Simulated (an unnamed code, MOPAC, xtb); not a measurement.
Spectroscopic constants of S₂, multiplicity 3 (the spin of the measured ground state).

Seven points along R, fitted to fifth degree in 1/R; most abundant isotopes. In def2 and cc sets the state is the lowest found near the PBE0 minimum, followed along R.

The values were computed with the unnamed code; MOPAC for PM6, PM7 (differences of heats of formation); xtb for the GFN methods.  The GFN methods have no spin term and hold the electronic entropy of 300 K.

```json
[
 {"level": "PM6", "r_e (Å)": "1.875", "ω_e (cm⁻¹)": "723", "ω_e x_e (cm⁻¹)": "1.3", "α_e (cm⁻¹)": "0.00076", "D_e (eV)": "-"},
 {"level": "PM7", "r_e (Å)": "1.823", "ω_e (cm⁻¹)": "680", "ω_e x_e (cm⁻¹)": "1.3", "α_e (cm⁻¹)": "0.00094", "D_e (eV)": "-"},
 {"level": "GFN1-xTB", "r_e (Å)": "1.910", "ω_e (cm⁻¹)": "746", "ω_e x_e (cm⁻¹)": "2.2", "α_e (cm⁻¹)": "0.0015", "D_e (eV)": "-"},
 {"level": "GFN2-xTB", "r_e (Å)": "1.900", "ω_e (cm⁻¹)": "717", "ω_e x_e (cm⁻¹)": "2.9", "α_e (cm⁻¹)": "0.0018", "D_e (eV)": "-"},
 {"level": "SVWN5/def2-TZVPP", "r_e (Å)": "1.897", "ω_e (cm⁻¹)": "718", "ω_e x_e (cm⁻¹)": "2.6", "α_e (cm⁻¹)": "0.0015", "D_e (eV)": "5.86"},
 {"level": "PBE/def2-TZVPP", "r_e (Å)": "1.912", "ω_e (cm⁻¹)": "702", "ω_e x_e (cm⁻¹)": "2.6", "α_e (cm⁻¹)": "0.0015", "D_e (eV)": "5.00"},
 {"level": "r2SCAN/def2-TZVPP", "r_e (Å)": "1.896", "ω_e (cm⁻¹)": "731", "ω_e x_e (cm⁻¹)": "2.6", "α_e (cm⁻¹)": "0.0015", "D_e (eV)": "4.81"},
 {"level": "B97M-V/def2-TZVPP", "r_e (Å)": "1.888", "ω_e (cm⁻¹)": "742", "ω_e x_e (cm⁻¹)": "2.6", "α_e (cm⁻¹)": "0.0015", "D_e (eV)": "4.73"},
 {"level": "B3LYP/def2-TZVPP", "r_e (Å)": "1.904", "ω_e (cm⁻¹)": "715", "ω_e x_e (cm⁻¹)": "2.5", "α_e (cm⁻¹)": "0.0015", "D_e (eV)": "4.47"},
 {"level": "PBE0/def2-TZVPP", "r_e (Å)": "1.886", "ω_e (cm⁻¹)": "753", "ω_e x_e (cm⁻¹)": "2.5", "α_e (cm⁻¹)": "0.0014", "D_e (eV)": "4.63"},
 {"level": "BHLYP/def2-TZVPP", "r_e (Å)": "1.878", "ω_e (cm⁻¹)": "770", "ω_e x_e (cm⁻¹)": "2.4", "α_e (cm⁻¹)": "0.0014", "D_e (eV)": "4.02"},
 {"level": "CAM-B3LYP/def2-TZVPP", "r_e (Å)": "1.884", "ω_e (cm⁻¹)": "757", "ω_e x_e (cm⁻¹)": "2.4", "α_e (cm⁻¹)": "0.0014", "D_e (eV)": "4.35"},
 {"level": "wB97X-V/def2-TZVPP", "r_e (Å)": "1.877", "ω_e (cm⁻¹)": "783", "ω_e x_e (cm⁻¹)": "2.3", "α_e (cm⁻¹)": "0.0013", "D_e (eV)": "4.56"},
 {"level": "wB97M-V/def2-TZVPP", "r_e (Å)": "1.884", "ω_e (cm⁻¹)": "763", "ω_e x_e (cm⁻¹)": "2.3", "α_e (cm⁻¹)": "0.0014", "D_e (eV)": "4.56"},
 {"level": "B2PLYP/def2-TZVPP", "r_e (Å)": "1.903", "ω_e (cm⁻¹)": "712", "ω_e x_e (cm⁻¹)": "2.9", "α_e (cm⁻¹)": "0.0016", "D_e (eV)": "4.42"},
 {"level": "CCSD/aug-cc-pV(T+d)Z", "r_e (Å)": "1.894", "ω_e (cm⁻¹)": "744", "ω_e x_e (cm⁻¹)": "2.5", "α_e (cm⁻¹)": "0.0015", "D_e (eV)": "3.90"},
 {"level": "CCSD/def2-TZVPP", "r_e (Å)": "1.893", "ω_e (cm⁻¹)": "746", "ω_e x_e (cm⁻¹)": "2.6", "α_e (cm⁻¹)": "0.0015", "D_e (eV)": "3.85"},
 {"level": "CCSD/aug-cc-pV(Q+d)Z", "r_e (Å)": "1.886", "ω_e (cm⁻¹)": "755", "ω_e x_e (cm⁻¹)": "2.6", "α_e (cm⁻¹)": "0.0015", "D_e (eV)": "4.06"},
 {"level": "CCSD/def2-QZVPP", "r_e (Å)": "1.886", "ω_e (cm⁻¹)": "755", "ω_e x_e (cm⁻¹)": "2.6", "α_e (cm⁻¹)": "0.0015", "D_e (eV)": "4.04"},
 {"level": "CCSD(T)/aug-cc-pV(T+d)Z", "r_e (Å)": "1.906", "ω_e (cm⁻¹)": "716", "ω_e x_e (cm⁻¹)": "2.7", "α_e (cm⁻¹)": "0.0015", "D_e (eV)": "4.18"},
 {"level": "CCSD(T)/def2-TZVPP", "r_e (Å)": "1.904", "ω_e (cm⁻¹)": "718", "ω_e x_e (cm⁻¹)": "2.8", "α_e (cm⁻¹)": "0.0016", "D_e (eV)": "4.12"},
 {"level": "CCSD(T)/aug-cc-pV(Q+d)Z", "r_e (Å)": "1.897", "ω_e (cm⁻¹)": "727", "ω_e x_e (cm⁻¹)": "2.8", "α_e (cm⁻¹)": "0.0015", "D_e (eV)": "4.36"},
 {"level": "CCSD(T)/def2-QZVPP", "r_e (Å)": "1.897", "ω_e (cm⁻¹)": "728", "ω_e x_e (cm⁻¹)": "2.7", "α_e (cm⁻¹)": "0.0015", "D_e (eV)": "4.33"},
 {"level": "CCSD(T)/CBS(aug-cc-pV(T+d)Z, aug-cc-pV(Q+d)Z)", "r_e (Å)": "1.892", "ω_e (cm⁻¹)": "734", "ω_e x_e (cm⁻¹)": "2.8", "α_e (cm⁻¹)": "0.0015", "D_e (eV)": "-"},
 {"level": "CCSD(T)/CBS(def2-TZVPP, def2-QZVPP)", "r_e (Å)": "1.893", "ω_e (cm⁻¹)": "734", "ω_e x_e (cm⁻¹)": "2.7", "α_e (cm⁻¹)": "0.0015", "D_e (eV)": "-"}
]
```

D_e counts from each atom's lowest state at the same level, without counterpoise or zero-point energy.

Frozen-core correlation. CBS(a, b) extrapolates the correlation energy as X⁻³ and adds the Hartree–Fock energy of set b. The state reached by PM6, PM7 isn't checked; PM7 holds dispersion and hydrogen-bond terms.

Measured for the ground state: r_e 1.8892 Å [Huber and Herzberg (1979), NIST Chemistry WebBook]. ω_e 725.71 cm-1, ω_e x_e 2.8582 cm-1, B_e 0.2954 cm-1, α_e 0.0015975 cm-1 [Irikura, J. Phys. Chem. Ref. Data 36, 389 (2007)]. D_0 4.369 eV [from 0 K enthalpies of formation in NIST CCCBDB].
